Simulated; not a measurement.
In the unnamed program at the LDA level (PAW), CuI in the zinc blende structure (F-43m) relaxes to a = 5.862 Å. I has 4 nearest neighbours from 2.54 Å (tetrahedral); Cu has 4 nearest neighbours from 2.54 Å (tetrahedral). Its formation energy from the elements is -0.11 eV/atom, with no fitted shifts.

The Kohn–Sham gap is 1.22 eV (direct). The valence maximum lies at Γ and the conduction minimum at Γ. The electron mass is 0.14 mₑ (isotropic).

The bulk modulus is 56.7 GPa. The relaxed-ion elastic constants in GPa are C11 = 71.1, C12 = 49.5, C44 = 26.8. The elastic constants imply a Debye temperature near 197 K. Perturbation theory gives ε∞ = 6.83. Letting the ions move raises it to ε0 = 7.71. Born charges are I -0.96, Cu +0.96 e. The phonon dispersion is stable (no imaginary branch). Without the LO–TO term the highest mode at Γ lies at 156 cm⁻¹.

Measured, for comparison: gap (eV) 3.12 [temperature not stated; as given in arXiv:2211.14644] against 1.22 (no spin–orbit coupling); a (Å) 6.053 [temperature not stated; as given in arXiv:2305.18931] against 5.862; B₀ (GPa) 36.6 [temperature not stated; as given in Abhijith M. Gopakumar, M. K. Gupta, R. Mittal et al., Physical Chemistry Chemical Physics (2017), arXiv:1612.07068] against 56.7. The calculation is for a static lattice.

The cell was relaxed with LDA under the symmetry of its start. No spin polarisation was allowed. The volume moved by -17 % from the start of the relaxation. The references are the lowest solids computed at this level, not always the standard phases. Scalar-relativistic: spin–orbit coupling is off unless named, which matters more the heavier the elements.

Potentials: the later of the program's two PAW sets.
